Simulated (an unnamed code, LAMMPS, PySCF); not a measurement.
**Ladder of methods for the bulk modulus B0 of rock-salt NaI**

Reference value: 17.9 GPa (measured, 4 K, zero-point motion not removed; as tabulated in Doll and Stoll (1998), arXiv:cond-mat/9801031).

| level (code) | value (GPa) | cell (Å³/atom) | difference (%) |
|---|---|---|---|
| ionic model catlow1977 (shell model, LAMMPS) | 18.6 | 32.15 | +3.9 |
| LDA (unnamed code) | 20.8 | 30.66 | +16.2 |
| PBE (unnamed code) | 15.1 | 34.80 | -15.6 |
| PBE+SOC (unnamed code) | 15.0 | 34.85 | -16.2 |
| PBEsol (unnamed code) | 17.0 | 32.82 | -5.0 |
| PBEsol+SOC (unnamed code) | 16.9 | 32.87 | -5.6 |
| r²SCAN (unnamed code) | 17.2 | 33.71 | -3.9 |
| r²SCAN+SOC (unnamed code) | 17.1 | 33.74 | -4.5 |
| HSE06 (unnamed code) | 15.8 | 34.14 | -11.7 |
| PBE0 (unnamed code) | 16.0 | 34.05 | -10.6 |
| Hartree–Fock (unnamed code) | 12.7 | 38.20 | -29 |
| MP2 (PySCF) | 18.9 ± 0.7 | 32.29 | +5.6 |

Once the reference is moved by up to 5.3 % (a margin picked here for doubts on the reference and the settings, and for temperature and zero-point motion) and values within 1.7 % count as equal, the nearest can be r²SCAN (-3.9 %), ionic model catlow1977 (+3.9 %), r²SCAN+SOC (-4.5 %), PBEsol (-5.0 %), PBEsol+SOC (-5.6 %) or MP2 (+5.6 %). Farthest off in the table: Hartree–Fock (-29 %).

Published values of wave-function and many-body methods: 18.6 GPa (published CCSD(T) increments value, static lattice; Doll and Stoll (1998), arXiv:cond-mat/9801031).

The measured value isn't corrected to a static lattice, so vibrations enter the comparison.  A ± on a computed value is a rough bar: the spread of its extrapolation, a floor set from checks against published values, or a statistical error. Hartree–Fock: the cell is over a tenth larger than the published one (the phase is the same: without electron correlation, and so without dispersion, the ions bind too weakly). Each level is taken at its own relaxed cell. Cutoffs and k meshes differ between the levels. The unnamed code's density-functional and Hartree–Fock values are scalar-relativistic unless marked +SOC, with PAW data made under PBE.

Empirical potentials (ionic model catlow1977) are fitted to chosen data: where that held the value shown, agreement is built in, and what lay outside the fit can be far off.

Differences are worked out from the printed values.

The unnamed code is an electronic-structure program.
